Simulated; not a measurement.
System: chalcopyrite AgGaS2. Method: PBE-D4 (plane waves, PAW).

Numerical settings: plane-wave cutoff 520 eV, 8×8×8 k mesh, Fermi–Dirac smearing 0.01 eV, no spin polarisation, scalar-relativistic PAW data made under PBE.

Equation-of-state points:

```
V (Å³/atom)  E − E_lowest (meV/atom)  P (GPa)
-----------  -----------------------  -------
20.318                          7.93     3.11
20.741                          1.92     1.47
21.164                          0.00     0.01
21.588                          1.74    -1.30
22.011                          6.74    -2.46
```

Task: Estimate the bulk modulus from the pressures at 20.741 and 21.588 Å³/atom, and compare it with a fit to all energies.

Result: B = −V dP/dV. Between V = 20.741 and 21.588 Å³/atom, dP/dV = (-1.30 − (1.47))/(21.588 − 20.741) = -3.27 GPa per Å³/atom; at the midpoint 21.165 Å³/atom this gives B ≈ 69.2 GPa. The third-order Birch–Murnaghan fit gives V0 = 21.166 Å³/atom, B0 = 69.1 GPa, B′ = 4.7, which lies within 1 % of that estimate.

Shape and atoms are relaxed at each volume.

Measured, for comparison: bulk modulus 67 GPa (temperature not stated, not corrected to a static lattice, our sources range from 60.0 to 72.2; as tabulated in Toher et al. (2017), arXiv:1611.05714). Computed (rounded) less measured: bulk modulus not scored (sources differ).

Note: the bulk modulus comes from volumes at which shape and atoms were relaxed.

It cost around 25 core-minutes (rough) of CPU time.

The program is a first-principles code.
